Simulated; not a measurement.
Property card for SiNi₂

SiNi$_{2}$:
```xyz
12
Lattice="4.8778 0.0000 0.0000 0.0000 3.6610 0.0000 0.0000 0.0000 6.9377" Properties=species:S:1:pos:R:3 pbc="T T T"
Si     1.4202     0.9152     4.2550
Si     3.4576     2.7457     2.6827
Si     1.0187     2.7457     0.7862
Si     3.8591     0.9152     6.1516
Ni     2.2340     0.9152     2.0313
Ni     2.6438     2.7457     4.9064
Ni     0.2049     2.7457     5.5002
Ni     4.6729     0.9152     1.4375
Ni     1.6040     0.9152     6.5190
Ni     3.2738     2.7457     0.4187
Ni     0.8349     2.7457     3.0501
Ni     4.0429     0.9152     3.8876
```

Space group Pnma (No. 62); conventional cell a = 4.8778 Å, b = 3.6610 Å, c = 6.9377 Å, α = 90.00°, β = 90.00°, γ = 90.00°.

Method: the unnamed program at the LDA level (PAW). The cell and atoms are relaxed at this level. Other levels are named where they apply.

**Cell and energy**

- Volume per atom: 10.32 Å³
- Density: 7.80 g/cm³
- Formation energy from the elements (no fitted shifts): -0.65 eV/atom

**Electronic structure**

* **Electronic character**: metallic (no gap)
* **Density of states at the Fermi level**: 0.51 states/eV per atom (mean over ±0.08 eV)

**Mechanics**

- Bulk modulus (Birch–Murnaghan fit): 230 GPa
- Pressure derivative B′: 5.0

**Phonons**

- Highest zone-centre frequency = 407 cm^-1
- Zone-centre stability = no imaginary mode at Γ

Measured values beside these (the calculation is for a static lattice, so differences also hold thermal and zero-point effects unless the basis says static lattice):

```tsv
quantity	measured	LDA	basis and source
ΔH_f (eV/atom)	-0.52	-0.65	room temperature; 298 K; as given in Amanda Wang, Ryan Kingsbury, Matthew McDermott et al., Scientific Reports (2021), doi:10.1038/s41598-021-94550-5
```

The cell was relaxed with LDA under the symmetry of its start. No spin polarisation was allowed. As this level gives no gap, phonon frequencies hold no LO–TO term and depend on the k-mesh and smearing (Fermi–Dirac, 0.1 eV here). The references are the lowest solids computed at this level, not always the standard phases.

Potentials: the later of the program's two PAW sets.
